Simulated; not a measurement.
Cohesive energy of some cubic halides

Method: PBE0 (PAW). References are measured values corrected to a static lattice. The table is a random draw of 6 from 12 solids with such references.

Values in eV/atom.

```json
[
 {"solid": "zinc-blende CuCl", "reference": "3.1", "PBE0": "2.85", "error (eV/atom)": "-0.25"},
 {"solid": "fluorite CdF₂", "reference": "3.37", "PBE0": "3.13", "error (eV/atom)": "-0.24"},
 {"solid": "rock-salt RbCl", "reference": "3.32", "PBE0": "3.10", "error (eV/atom)": "-0.22"},
 {"solid": "fluorite CaF₂", "reference": "5.43", "PBE0": "5.21", "error (eV/atom)": "-0.22"},
 {"solid": "rock-salt NaF", "reference": "3.97", "PBE0": "3.73", "error (eV/atom)": "-0.24"},
 {"solid": "rock-salt KCl", "reference": "3.37", "PBE0": "3.16", "error (eV/atom)": "-0.21"}
]
```

Over these 6 solids the mean error is -0.23 eV/atom, the mean absolute error 0.23 eV/atom (median 0.23 eV/atom), and the errors run from -0.21 to -0.25 eV/atom, too close together to name a worst case (CuCl's reference is given only to 0.1 eV/atom); the value is too low in 6 of 6 cases. Over all 12, from unrounded values, the mean error is -0.24 eV/atom and the mean absolute error 0.24 eV/atom (median 0.23 eV/atom).

All these references are brought to a static lattice.

Differences are worked out from the printed values.

Free atoms are spin-polarised, in the lowest state found; at levels without +SOC their spin–orbit coupling is left out. Each level is taken at its own relaxed cell. The program's density-functional and Hartree–Fock values are scalar-relativistic unless marked +SOC, with PAW data made under PBE.

The program's runs of these crystals have no spin polarisation.

Not in this set, of the halides with a reference value in our tables and a result at some level: 10 for the spin–orbit terms of free Br, In, Sn, Te, I and atoms past barium, a cut that leaves lighter open-shell atoms' terms in the errors; 2 for sources at odds; 2 for another kind of cell or another program; 2 for no value at PBE0 (not run, a failed fit, an unstable or unbound cell, or a value held back for tests). These can be a level's best or worst cases. At least 7 more with a reference value are held back for tests. Solids without a released value at any level aren't counted. Layered and molecular crystals are counted apart.

References as tabulated in Doll and Stoll (1998), arXiv:cond-mat/9801031; Mejia-Rodriguez and Trickey (2018), arXiv:1807.09216; Doll and Stoll (1997), arXiv:cond-mat/9707218. Worked out here from the CRC Handbook's enthalpies at 298 K, with a Debye model for the thermal and zero-point parts: CuCl, CdF2, CaF2.
